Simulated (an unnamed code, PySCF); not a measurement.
For zinc-blende BP, PBE-D4 in the unnamed code (PAW) gives:

* **lattice constant a**: 4.504 Å
* **bulk modulus**: 171 GPa
* **cohesive energy**: 5.65 eV/atom

What does CCSD(T) (PySCF, local natural orbitals, GTH pseudopotentials with an all-electron correction, Gaussian basis; the coupled-cluster part extrapolated from 2×2×2 and 3×3×3 k-meshes, so small shifts are uncertain) give for the same quantities?


- lattice constant a: 4.515 Å (goes up by 0.2 %)
- bulk modulus: 174 GPa (goes up by 1.8 %)
- cohesive energy: 5.38 eV/atom (shrinks by 0.27 eV/atom)

For comparison: lattice constant a 4.525 Å (measured, static lattice: zero-point anharmonic expansion removed; as tabulated in Mejia-Rodriguez and Trickey (2018), arXiv:1807.09216); bulk modulus 176 GPa (measured, 0 K, zero-point effect removed, our sources range from 168 to 176; as tabulated in Goldzak et al. (2022), arXiv:2208.04865); cohesive energy 5.14 eV/atom (measured, static lattice: zero-point vibration energy added, our sources range from 5.14 to 5.20; as tabulated in Mejia-Rodriguez and Trickey (2018), arXiv:1807.09216).

Changes are worked out from the printed values.

Unless a cell is named, each level is at its own relaxed cell (PBE-D4 11.42, CCSD(T) 11.50 Å³/atom).

The unnamed code's density-functional and Hartree–Fock values are scalar-relativistic unless marked +SOC, with PAW data made under PBE.

The unnamed code is an electronic-structure program.
